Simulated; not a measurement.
# MgF− (triplet): one geometry, many settings

What do other methods and options give for MgF− (triplet) at this geometry, and how long do they take?

The runs use an electronic-structure code, Gaussian basis; the settings change from run to run.

24 further runs of the same task are left out: 12 for a known fault of the program, 2 that didn't finish, 10 set aside as unsound or not needed.

## 1. The geometry

The geometry is a PBE0/def2-TZVPD stationary point (not a proven minimum).

2 atoms, charge -1, spin multiplicity 3.

Atoms are counted from 1 here; the program's logs count them from 0.

Bond lengths: F1–Mg2 1.804 Å.

## 2. NEVPT2(14,9)/def2-SVP

The input, in.yaml:

```yaml
crystal:
  periodic: [false, false, false]
  atoms:
    - {symbol: F, position_ang: [0.000000, 0.000000, 0.000000]}
    - {symbol: Mg, position_ang: [0.000000, 0.000000, 1.804000]}
basis:
  gaussian: {orbitals: def2-SVP}
total_charge: -1
magnetization: {spin_polarized: false, initial_magnetization: 2}
correlation: {method: sc_nevpt2, electrons: valence, active_space: {window: {electrons: 14, orbitals: 9}}}
accuracy: high
output: {forces: true}
```

Started as:

```console
dft run in.yaml --threads 1 --pin off --events-out ev --progress --plain --max-ram 2393MiB
```

What it wrote:

```text
Functional definition: HF
  name "HF"
  cite "Fock, Z. Phys. 61, 126 (1930) doi:10.1007/BF01340294"
  parent pbe
  exchange = exact_x
  correlation = 0
523 factors; integrals over basis functions are off by at most 3.5e-9 eV
mean field evaluation 1: about -8130.6008 eV, gradient 3.4e1 eV
mean field evaluation 2: about -8130.6219 eV, gradient 3.4e1 eV
mean field evaluation 4: about -8133.8302 eV, gradient 3.8e0 eV
mean field evaluation 8: about -8133.9060 eV, gradient 1.6e-1 eV
mean field evaluation 16: about -8133.9077 eV, gradient 1.9e-1 eV
mean field evaluation 32: about -8130.6010 eV, gradient 3.4e1 eV
mean field -8133.90615869 eV, -298.9155379721 hartree, gradient 5.9e-8 eV, S^2 2.000000; 2 other end points of the search recorded, 0 dependent functions left out
reference -8133.90615869 eV, -298.9155379721 hartree; 12, 10 occupied and 20, 22 virtual orbitals, 523 factors
state -8134.34143106 eV, -298.9315339366 hartree
state -8134.34143106 eV, -298.9315339366 hartree; corrected -8139.10573745 eV, -299.1066189671 hartree
WARN: 3 active orbitals are nearly empty or full. The corrections depend on them more than the energy does, and are more stable in an active space without them
the calculation of the forces begins
Total energy: -8139.10573745 eV, -299.1066189671 hartree
Atom 0 at     0.000000     0.000000     0.000000 Å, force    -0.000000     0.000000    -0.333065 eV/Å
Atom 1 at     0.000000     0.000000     1.804000 Å, force     0.000000    -0.000000     0.333065 eV/Å
Dipole moment:     0.001380     0.008189    -0.421908 e Å
```

Wall time 6.5 s (1 thread of Arm Neoverse V2, shared host).

From the report: 1,296 determinants; active occupations 2.00, 2.00, 2.00, 2.00, 2.00, 1.99, 1.00, 1.00, 0.01. The report marks this result as in doubt.

## 3. NEVPT4(SD)(8,7)/6-31G

The input, in.yaml:

```yaml
crystal:
  periodic: [false, false, false]
  atoms:
    - {symbol: F, position_ang: [0.000000, 0.000000, 0.000000]}
    - {symbol: Mg, position_ang: [0.000000, 0.000000, 1.804000]}
basis:
  gaussian: {orbitals: 6-31G}
total_charge: -1
magnetization: {spin_polarized: false, initial_magnetization: 2}
correlation: {method: fic_nevpt4_sd, electrons: outside_noble_gas, active_space: {window: {electrons: 8, orbitals: 7}}}
```

Launched as before.

What it wrote:

```text
Functional definition: HF
  name "HF"
  cite "Fock, Z. Phys. 61, 126 (1930) doi:10.1007/BF01340294"
  parent pbe
  exchange = exact_x
  correlation = 0
212 factors; integrals over basis functions are off by at most 3.1e-4 eV
mean field evaluation 1: about -8133.8605 eV, gradient 3.2e1 eV
mean field evaluation 2: about -8133.9028 eV, gradient 3.2e1 eV
mean field evaluation 4: about -8136.8403 eV, gradient 4.1e0 eV
mean field evaluation 8: about -8136.9325 eV, gradient 1.8e-1 eV
mean field evaluation 16: about -8136.9379 eV, gradient 2.7e-1 eV
mean field evaluation 32: about -8136.9314 eV, gradient 4.5e-1 eV
mean field -8136.93269278 eV, -299.0267610486 hartree, gradient 1.2e-6 eV, S^2 2.000000; 2 other end points of the search recorded, 0 dependent functions left out
reference -8136.93269278 eV, -299.0267610486 hartree; 12, 10 occupied and 10, 12 virtual orbitals, 212 factors
state -8138.27894970 eV, -299.0762350779 hartree
state -8138.27894970 eV, -299.0762350779 hartree; corrected -8140.56841250 eV, -299.1603712838 hartree
Total energy: -8140.56841250 eV, -299.1603712838 hartree
```

Wall time 1.3 s (1 thread of Arm Neoverse V2, shared host).

From the report: 304 determinants; active occupations 2.00, 1.98, 1.98, 1.00, 1.00, 0.02, 0.02.

## 4. MRCISD+Q(relaxed)(4,6)/6-31G*

The input, in.yaml:

```yaml
crystal:
  periodic: [false, false, false]
  atoms:
    - {symbol: F, position_ang: [0.000000, 0.000000, 0.000000]}
    - {symbol: Mg, position_ang: [0.000000, 0.000000, 1.804000]}
basis:
  gaussian: {orbitals: "6-31G*"}
total_charge: -1
magnetization: {spin_polarized: false, initial_magnetization: 2}
correlation: {method: fic_mrcisd_q_relaxed, electrons: outside_noble_gas, active_space: {window: {electrons: 4, orbitals: 6}}}
```

Same command.

What it wrote, shortened:

```text
Functional definition: HF
  name "HF"
  cite "Fock, Z. Phys. 61, 126 (1930) doi:10.1007/BF01340294"
  parent pbe
[...]
262 factors; integrals over basis functions are off by at most 3.3e-4 eV
[...]
mean field -8137.57424955 eV, -299.0503378250 hartree, gradient 1.8e-6 eV, S^2 2.000000; 2 other end points of the search recorded, 0 dependent functions left out
reference -8137.57424955 eV, -299.0503378250 hartree; 12, 10 occupied and 22, 24 virtual orbitals, 262 factors
state -8138.08342949 eV, -299.0690498427 hartree
contracted CI cycle   1: correlation 0.00000000 eV, 0.0000000000 hartree, residual 2.45e1 eV
contracted CI cycle   2: correlation -4.45217250 eV, -0.1636143216 hartree, residual 4.44e0 eV
contracted CI cycle   3: correlation -4.65491785 eV, -0.1710650757 hartree, residual 1.36e0 eV
contracted CI cycle   4: correlation -4.67858748 eV, -0.1719349186 hartree, residual 4.98e-1 eV
contracted CI cycle   5: correlation -4.68218459 eV, -0.1720671101 hartree, residual 2.25e-1 eV
contracted CI cycle   6: correlation -4.68285926 eV, -0.1720919038 hartree, residual 1.02e-1 eV
contracted CI cycle   7: correlation -4.68301750 eV, -0.1720977187 hartree, residual 4.51e-2 eV
contracted CI cycle   8: correlation -4.68304688 eV, -0.1720987986 hartree, residual 1.97e-2 eV
contracted CI cycle   9: correlation -4.68305261 eV, -0.1720990091 hartree, residual 8.27e-3 eV
contracted CI cycle  10: correlation -4.68305361 eV, -0.1720990460 hartree, residual 3.65e-3 eV
contracted CI cycle  11: correlation -4.68305381 eV, -0.1720990533 hartree, residual 1.54e-3 eV
state -8138.08342949 eV, -299.0690498427 hartree; corrected -8142.98580653 eV, -299.2492088758 hartree
Total energy: -8142.98580653 eV, -299.2492088758 hartree
```

Run time: 5.5 s. Hardware: 1 thread of Arm Neoverse V2, shared host.

From the report: 225 determinants; active occupations 1.99, 1.00, 1.00, 0.01, 0.00, 0.00.

## 5. BCCD on ROHF/def2-SVP

The input, in.yaml:

```yaml
crystal:
  periodic: [false, false, false]
  atoms:
    - {symbol: F, position_ang: [0.000000, 0.000000, 0.000000]}
    - {symbol: Mg, position_ang: [0.000000, 0.000000, 1.804000]}
basis:
  gaussian: {orbitals: def2-SVP}
total_charge: -1
magnetization: {spin_polarized: false, initial_magnetization: 2}
hamiltonian: {pseudopotentials: {relativity: none}}
correlation: {method: bccd, electrons: all}
scf: {omitted_lower_state_checks: [cluster_reference]}
output: {forces: true}
```

The command is unchanged.

What it wrote, shortened:

```text
Functional definition: HF
  name "HF"
  cite "Fock, Z. Phys. 61, 126 (1930) doi:10.1007/BF01340294"
  parent pbe
[...]
275 factors; integrals over basis functions are off by at most 5.8e-4 eV
[...]
mean field -8133.90605995 eV, -298.9155343435 hartree, gradient 6.4e-6 eV, S^2 2.000000; 2 other end points of the search recorded, 0 dependent functions left out
reference -8133.90605995 eV, -298.9155343435 hartree; 12, 10 occupied and 20, 22 virtual orbitals, 275 factors
second order -5.83767822 eV of doubles, -0.00179765 eV of singles
cycle   1  -5.73744083 eV  change    1.0e-1 eV  update   7.0e-2
[...]
cycle  13  -5.89736934 eV  change   -2.3e-7 eV  update   7.2e-7
[...]
Total energy: -8139.80342929 eV, -299.1322586695 hartree
Atom 0 at     0.000000     0.000000     0.000000 Å, force     0.000000    -0.000000    -0.303350 eV/Å
Atom 1 at     0.000000     0.000000     1.804000 Å, force    -0.000000     0.000000     0.303350 eV/Å
Dipole moment:     0.000000     0.000000    -0.405024 e Å
Checks for a lower state left out: cluster_reference
```

Wall time 2.5 s (1 thread of Arm Neoverse V2, shared host).

From the report: correlation -5.8974 eV; largest double amplitude 0.05.

## 6. BCCD(T) on UHF/cc-pVDZ

The input, in.yaml:

```yaml
crystal:
  periodic: [false, false, false]
  atoms:
    - {symbol: F, position_ang: [0.000000, 0.000000, 0.000000]}
    - {symbol: Mg, position_ang: [0.000000, 0.000000, 1.804000]}
basis:
  gaussian: {orbitals: cc-pVDZ}
total_charge: -1
magnetization: {spin_polarized: true, initial_magnetization: 2}
correlation: {method: bccd_t, electrons: valence}
```

Launched as before.

What it wrote, shortened:

```text
Functional definition: HF
  name "HF"
  cite "Fock, Z. Phys. 61, 126 (1930) doi:10.1007/BF01340294"
  parent pbe
[...]
294 factors; integrals over basis functions are off by at most 9.3e-4 eV
[...]
mean field -8138.11856515 eV, -299.0703410544 hartree, gradient 6.7e-6 eV, S^2 2.000453; 3 other end points of the search recorded, 0 dependent functions left out
determinant -8138.11856515 eV, -299.0703410544 hartree, with singles and doubles -8143.90822625 eV, -299.2831071755 hartree
determinant -8136.27505931 eV, -299.0025934643 hartree, with singles and doubles -8142.23355718 eV, -299.2215642221 hartree
2 core orbitals not correlated: weight in the atoms' cores, before any rotation towards them, 1.000 or more for the frozen orbitals, at most 0.000 for the correlated occupied ones
reference -8138.11856515 eV, -299.0703410544 hartree; 10, 8 occupied and 20, 22 virtual orbitals, 294 factors
second order -5.70836200 eV of doubles, -0.00000000 eV of singles
cycle   1  -5.77144316 eV  change    1.8e-2 eV  update   8.6e-3
[...]
cycle   7  -5.77273702 eV  change   -9.4e-6 eV  update   1.1e-5
perturbative correction -0.09646070 eV, -0.0035448652 hartree
Total energy: -8143.98776287 eV, -299.2860300921 hartree
```

Run time: 1.5 s. Hardware: 1 thread of Arm Neoverse V2, shared host.

From the report: ⟨S²⟩ of the determinant 2.000 (pure triplet: 2.00); correlation -5.8692 eV; largest double amplitude 0.05.

## 7. BCCD(T) on ROHF/6-31++G**

The input, in.yaml:

```yaml
crystal:
  periodic: [false, false, false]
  atoms:
    - {symbol: F, position_ang: [0.000000, 0.000000, 0.000000]}
    - {symbol: Mg, position_ang: [0.000000, 0.000000, 1.804000]}
basis:
  gaussian: {orbitals: "6-31++G**"}
total_charge: -1
magnetization: {spin_polarized: false, initial_magnetization: 2}
correlation: {method: bccd_t, electrons: outside_noble_gas}
output: {forces: true}
```

Same command.

What it wrote, shortened:

```text
Functional definition: HF
  name "HF"
  cite "Fock, Z. Phys. 61, 126 (1930) doi:10.1007/BF01340294"
  parent pbe
[...]
326 factors; integrals over basis functions are off by at most 3.1e-4 eV
[...]
mean field -8138.37538175 eV, -299.0797788902 hartree, gradient 2.6e-6 eV, S^2 2.000000; 21 other end points of the search recorded, 0 dependent functions left out
[...]
determinant -8138.37538175 eV, -299.0797788902 hartree, with singles and doubles -8143.90849555 eV, -299.2831170722 hartree
determinant -8137.94140945 eV, -299.0638307024 hartree, with singles and doubles -8143.44102685 eV, -299.2659379143 hartree
determinant -8137.61694594 eV, -299.0519068883 hartree, with singles and doubles -8143.15580497 eV, -299.2554562036 hartree
determinant -8136.96470762 eV, -299.0279375721 hartree, with singles and doubles -8142.51569848 eV, -299.2319327239 hartree
[...]
determinant -8137.94140945 eV, -299.0638307024 hartree, with singles and doubles -8143.44232714 eV, -299.2659856991 hartree
[...]
6 core orbitals not correlated: weight in the atoms' cores, before any rotation towards them, 0.999 or more for the frozen orbitals, at most 0.000 for the correlated occupied ones
reference -8138.37538175 eV, -299.0797788902 hartree; 6, 4 occupied and 30, 32 virtual orbitals, 326 factors
second order -5.50930646 eV of doubles, -0.00130821 eV of singles
cycle   1  -5.50481267 eV  change    2.9e-2 eV  update   1.5e-2
[...]
cycle  14  -5.50154792 eV  change    6.0e-8 eV  update   1.1e-7
perturbative correction -0.15060318 eV, -0.0055345649 hartree
[...]
Total energy: -8144.02753285 eV, -299.2874916122 hartree
Atom 0 at     0.000000     0.000000     0.000000 Å, force    -0.000000    -0.000000    -0.311964 eV/Å
Atom 1 at     0.000000     0.000000     1.804000 Å, force     0.000000    -0.000000     0.311964 eV/Å
Dipole moment:    -0.000000    -0.000000    -0.212026 e Å
```

Run time: 7 s. Hardware: 1 thread of Arm Neoverse V2, shared host.

From the report: correlation -5.6522 eV; largest double amplitude 0.05.

## 8. CCSD(T)/pcseg-2

The input, in.yaml:

```yaml
crystal:
  periodic: [false, false, false]
  atoms:
    - {symbol: F, position_ang: [0.000000, 0.000000, 0.000000]}
    - {symbol: Mg, position_ang: [0.000000, 0.000000, 1.804000]}
basis:
  gaussian: {orbitals: pcseg-2}
total_charge: -1
magnetization: {spin_polarized: false, initial_magnetization: 2}
hamiltonian: {xc: {name: B3LYP}, pseudopotentials: {relativity: scalar}}
correlation: {method: ccsd_t, electrons: outside_noble_gas}
```

The command is unchanged.

What it wrote, shortened:

```text
Functional definition: B3LYP
  name "B3LYP"
  cite "Stephens, Devlin, Chabalowski & Frisch, J. Phys. Chem. 98, 11623 (1994) doi:10.1021/j100096a001"
  cite "Becke, Phys. Rev. A 38, 3098 (1988) doi:10.1103/PhysRevA.38.3098"
  cite "Lee, Yang & Parr, Phys. Rev. B 37, 785 (1988) doi:10.1103/PhysRevB.37.785"
  cite "Vosko, Wilk & Nusair, Can. J. Phys. 58, 1200 (1980) doi:10.1139/p80-159"
[...]
346 factors; integrals over basis functions are off by at most 1.7e-3 eV
[...]
mean field -8173.39750165 eV, -300.3668180577 hartree, gradient 3.9e-6 eV, S^2 2.000000; 1 other end points of the search recorded, 0 dependent functions left out
[...]
6 core orbitals not correlated: weight in the atoms' cores, before any rotation towards them, 0.999 or more for the frozen orbitals, at most 0.001 for the correlated occupied ones
reference -8148.45151848 eV, -299.4500700855 hartree; 6, 4 occupied and 37, 39 virtual orbitals, 346 factors
second order -7.70681968 eV of doubles, -0.25549774 eV of singles
cycle   1  -7.40614783 eV  change    5.5e-1 eV  update   7.8e-2
[...]
cycle  10  -7.64580361 eV  change   -2.0e-6 eV  update   5.5e-6
perturbative correction -0.23282123 eV, -0.0085560224 hartree
Total energy: -8156.33014332 eV, -299.7396042080 hartree
Relativity: scalar
```

Run time: 3.7 s. Hardware: 1 thread of Arm Neoverse V2, shared host.

From the report: correlation -7.8786 eV; T1 0.016; largest double amplitude 0.04. The orbitals are Kohn-Sham ones, so correlation energy and T1 don't compare with those on Hartree-Fock orbitals.

## 9. CCSDT on UHF/def2-SVP

The input, in.yaml:

```yaml
crystal:
  periodic: [false, false, false]
  atoms:
    - {symbol: F, position_ang: [0.000000, 0.000000, 0.000000]}
    - {symbol: Mg, position_ang: [0.000000, 0.000000, 1.804000]}
basis:
  gaussian: {orbitals: def2-SVP}
total_charge: -1
magnetization: {spin_polarized: true, initial_magnetization: 2}
hamiltonian: {pseudopotentials: {relativity: none}}
correlation: {method: ccsdt, electrons: outside_noble_gas}
accuracy: high
output: {forces: true}
```

Same command.

What it wrote, shortened:

```text
Functional definition: HF
  name "HF"
  cite "Fock, Z. Phys. 61, 126 (1930) doi:10.1007/BF01340294"
  parent pbe
[...]
523 factors; integrals over basis functions are off by at most 3.5e-9 eV
[...]
mean field -8133.90893411 eV, -298.9156399671 hartree, gradient 1.8e-8 eV, S^2 2.000323; 4 other end points of the search recorded, 0 dependent functions left out
determinant -8133.90893411 eV, -298.9156399671 hartree, with singles and doubles -8139.61337889 eV, -299.1252744463 hartree
determinant -8132.12286727 eV, -298.8500032213 hartree, with singles and doubles -8137.99594585 eV, -299.0658348782 hartree
determinant -8131.10374838 eV, -298.8125512930 hartree, with singles and doubles -8136.87803728 eV, -299.0247524960 hartree
6 core orbitals not correlated: weight in the atoms' cores, before any rotation towards them, 0.999 or more for the frozen orbitals, at most 0.000 for the correlated occupied ones
reference -8133.90893411 eV, -298.9156399671 hartree; 6, 4 occupied and 20, 22 virtual orbitals, 523 factors
second order -5.62168063 eV of doubles, -0.00000000 eV of singles
cycle   1  -5.53887285 eV  change    8.3e-2 eV  update   7.4e-2
[...]
cycle  30  -5.78405168 eV  change   5.4e-10 eV  update  9.8e-10
[...]
Total energy: -8139.69298579 eV, -299.1281999456 hartree
Atom 0 at     0.000000     0.000000     0.000000 Å, force     0.000000    -0.000000    -0.343888 eV/Å
Atom 1 at     0.000000     0.000000     1.804000 Å, force    -0.000000     0.000000     0.343888 eV/Å
Dipole moment:     0.000000    -0.000000    -0.419089 e Å
```

Wall time 27 s (1 thread of Arm Neoverse V2, shared host); peak memory 0.35 GiB.

From the report: ⟨S²⟩ of the determinant 2.000 (pure triplet: 2.00); correlation -5.7841 eV; T1 0.016; largest double amplitude 0.05.

## 10. CCSDT(Q)/B on UHF/def2-SVP

The input, in.yaml:

```yaml
crystal:
  periodic: [false, false, false]
  atoms:
    - {symbol: F, position_ang: [0.000000, 0.000000, 0.000000]}
    - {symbol: Mg, position_ang: [0.000000, 0.000000, 1.804000]}
basis:
  gaussian: {orbitals: def2-SVP}
total_charge: -1
magnetization: {spin_polarized: true, initial_magnetization: 2}
correlation: {method: ccsdt_q_b, electrons: outside_noble_gas}
```

Same command.

What it wrote, shortened:

```text
Functional definition: HF
  name "HF"
  cite "Fock, Z. Phys. 61, 126 (1930) doi:10.1007/BF01340294"
  parent pbe
[...]
473 factors; integrals over basis functions are off by at most 8.1e-8 eV
[...]
mean field -8133.90893404 eV, -298.9156399644 hartree, gradient 2.9e-6 eV, S^2 2.000323; 4 other end points of the search recorded, 0 dependent functions left out
determinant -8133.90893404 eV, -298.9156399644 hartree, with singles and doubles -8139.61337888 eV, -299.1252744458 hartree
determinant -8132.12286720 eV, -298.8500032189 hartree, with singles and doubles -8137.99594581 eV, -299.0658348767 hartree
determinant -8131.10374832 eV, -298.8125512907 hartree, with singles and doubles -8136.87803639 eV, -299.0247524631 hartree
6 core orbitals not correlated: weight in the atoms' cores, before any rotation towards them, 0.999 or more for the frozen orbitals, at most 0.000 for the correlated occupied ones
reference -8133.90893404 eV, -298.9156399644 hartree; 6, 4 occupied and 20, 22 virtual orbitals, 473 factors
second order -5.62168061 eV of doubles, -0.00000000 eV of singles
cycle   1  -5.53887288 eV  change    8.3e-2 eV  update   7.4e-2
[...]
cycle  17  -5.78405281 eV  change   -9.1e-8 eV  update   1.2e-6
perturbative correction -0.01141149 eV, -0.0004193646 hartree
Total energy: -8139.70439835 eV, -299.1286193494 hartree
```

Wall time 6 s (1 thread of Arm Neoverse V2, shared host).

From the report: ⟨S²⟩ of the determinant 2.000 (pure triplet: 2.00); correlation -5.7955 eV; T1 0.016; largest double amplitude 0.05.

## 11. All runs side by side

 † marks a result that the program doubts.

```tsv
level	correlated	functions	energy (eV)	time
NEVPT2(14,9)/def2-SVP †	valence	32	-8139.1057	6.5 s
NEVPT4(SD)(8,7)/6-31G	outside noble gas	22	-8140.5684	1.3 s
MRCISD+Q(relaxed)(4,6)/6-31G*	outside noble gas	34	-8142.9858	5.5 s
BCCD on ROHF/def2-SVP	all	32	-8139.8034	2.5 s
BCCD(T) on UHF/cc-pVDZ	valence	32	-8143.9878	1.5 s
BCCD(T) on ROHF/6-31++G**	outside noble gas	42	-8144.0275	7 s
CCSD(T)/pcseg-2 (on B3LYP orbitals, relativity set)	outside noble gas	49	-8156.3301	3.7 s
CCSDT on UHF/def2-SVP	outside noble gas	32	-8139.6930	27 s
CCSDT(Q)/B on UHF/def2-SVP	outside noble gas	32	-8139.7044	6 s
```

## 12. What came out

```
quantity                         value
    runs                             9
quickest  NEVPT4(SD)(8,7)/6-31G, 1.3 s
 slowest   CCSDT on UHF/def2-SVP, 27 s
```

**Reading.** Total energies in different bases, with other cores or another treatment of relativity can't be set against each other. CCSDT on UHF/def2-SVP took 20 times as long as NEVPT4(SD)(8,7)/6-31G; the jobs differ in more than the method.
